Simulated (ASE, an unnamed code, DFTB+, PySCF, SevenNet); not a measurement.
Ladder of methods for the cohesive energy of diamond

Reference value: 7.55 eV/atom (measured, static lattice: zero-point vibration energy added; as tabulated in Mejia-Rodriguez and Trickey (2018), arXiv:1807.09216).

**Question.** What do EMT (set for H, C, N, O), DFTB cp2k-scc, SevenNet-0, LDA, PBE, r²SCAN, B3LYP (VWN-RPA form), PBE0, r²SCANh, Hartree–Fock, MP2, CCSD(T) give, and how far is each from the reference?

**Answer.** 
```json
[
 {"level (code)": "EMT (set for H, C, N, O) (ASE)", "value (eV/atom)": "3.43", "cell (Å³/atom)": "4.47", "error (eV/atom)": "-4.12"},
 {"level (code)": "DFTB cp2k-scc (DFTB+)", "value (eV/atom)": "9.18", "cell (Å³/atom)": "5.63", "error (eV/atom)": "+1.63"},
 {"level (code)": "SevenNet-0", "value (eV/atom)": "7.02", "cell (Å³/atom)": "5.69", "error (eV/atom)": "-0.53"},
 {"level (code)": "LDA (unnamed code)", "value (eV/atom)": "8.95", "cell (Å³/atom)": "5.51", "error (eV/atom)": "+1.40"},
 {"level (code)": "PBE (PySCF)", "value (eV/atom)": "7.72 ± 0.04", "cell (Å³/atom)": "5.70", "error (eV/atom)": "+0.17"},
 {"level (code)": "r²SCAN (unnamed code)", "value (eV/atom)": "7.50", "cell (Å³/atom)": "5.64", "error (eV/atom)": "-0.05"},
 {"level (code)": "B3LYP (VWN-RPA form) (unnamed code)", "value (eV/atom)": "7.12", "cell (Å³/atom)": "5.68", "error (eV/atom)": "-0.43"},
 {"level (code)": "PBE0 (unnamed code)", "value (eV/atom)": "7.63", "cell (Å³/atom)": "5.57", "error (eV/atom)": "+0.08"},
 {"level (code)": "r²SCANh (unnamed code)", "value (eV/atom)": "7.46", "cell (Å³/atom)": "5.60", "error (eV/atom)": "-0.09"},
 {"level (code)": "Hartree–Fock (PySCF)", "value (eV/atom)": "5.36 ± 0.1", "cell (Å³/atom)": "5.59", "error (eV/atom)": "-2.19"},
 {"level (code)": "MP2 (PySCF)", "value (eV/atom)": "8.10 ± 0.1", "cell (Å³/atom)": "5.53", "error (eV/atom)": "+0.55"},
 {"level (code)": "CCSD(T) (PySCF)", "value (eV/atom)": "7.69 ± 0.1", "cell (Å³/atom)": "5.60", "error (eV/atom)": "+0.14"}
]
```

Leaving aside EMT (set for H, C, N, O) (doubt noted below), DFTB cp2k-scc (doubt noted below), SevenNet-0 (doubt noted below): Once the reference is moved by up to 0.03 eV/atom (a margin picked here for doubts on the reference and the settings) and values within 0.03 eV/atom count as equal, the nearest by the central values can be r²SCAN (-0.05 eV/atom) or PBE0 (+0.08 eV/atom); within its bar of ± 0.1 eV/atom, CCSD(T) (+0.14 eV/atom) can be the nearest too. Among them Hartree–Fock (-2.19 eV/atom) misses by most. Within 0.5 eV/atom by the central values: PBE, r²SCAN, B3LYP (VWN-RPA form), PBE0, r²SCANh, CCSD(T); MP2 lies outside by less than its bar.

Free atoms are spin-polarised, in the lowest state found; at levels without +SOC their spin–orbit coupling is left out.  A ± on a computed value is a rough bar: the spread of its extrapolation, a floor set from checks against published values, or a statistical error. EMT (set for H, C, N, O): the source marks these parameters as not for serious use. EMT (set for H, C, N, O): the potential's free atom doesn't lie at zero energy, so it may not have been made for atoms. DFTB cp2k-scc: the free atoms are run in the same model without spin. SevenNet-0: free atoms can lie outside what these potentials were trained on. Each level is taken at its own relaxed cell. Cutoffs and k meshes differ between the levels. The unnamed code's density-functional and Hartree–Fock values are scalar-relativistic unless marked +SOC, with PAW data made under PBE.

Empirical potentials (EMT (set for H, C, N, O)) are fitted to chosen data: where that held the value shown, agreement is built in, and what lay outside the fit can be far off. Machine-learned potentials (SevenNet-0) are trained on DFT data: a solid inside that data is no test of them.

Differences are worked out from the printed values.

The unnamed code is a quantum-chemistry and plane-wave program.
